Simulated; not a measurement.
In plane-wave PAW PBEsol, InAs in the zinc blende structure (F-43m) relaxes to a = 6.087 Å. As has 4 nearest neighbours from 2.64 Å (tetrahedral); In has 4 nearest neighbours from 2.64 Å (tetrahedral). Its formation energy from the elements is -198 meV/atom, with no fitted shifts.

Electronic character: no gap, with almost no states at the Fermi level (zero-gap or semimetallic). HSE06 on the same cell gives 0.42 eV (a hybrid on a coarse mesh can open a false gap in a semimetal). Gap from PBEsol with spin–orbit coupling: none (metallic).

An equation-of-state fit gives a bulk modulus of 55.6 GPa. The relaxed-ion elastic constants in GPa are C11 = 78.7, C12 = 44.1, C44 = 35.6. The elastic constants imply a Debye temperature near 238 K.

Measured, for comparison: gap (eV) 0.44 [E0, Γ; static lattice; as given in arXiv:2302.06325] against 0.00 (0.00 with spin–orbit coupling); a (Å) 6.047 [static lattice; 0 K; as given in Daniel Mejia-Rodriguez, S. B. Trickey, Physical review. B. (2018), arXiv:1807.09216] against 6.087; B₀ (GPa) 58.6 [static lattice; 0 K; as given in Daniel Mejia-Rodriguez, S. B. Trickey, Physical review. B. (2018), arXiv:1807.09216] against 55.6. The calculation is for a static lattice.

The PBEsol relaxation kept the symmetry of its start. As this level gives no gap, shear constants depend on the k-mesh and smearing (Fermi–Dirac, 0.1 eV here). The references are the lowest solids computed at this level, not always the standard phases. Spin–orbit coupling is left out wherever it is not named.

Potentials: the later of the program's two PAW sets.
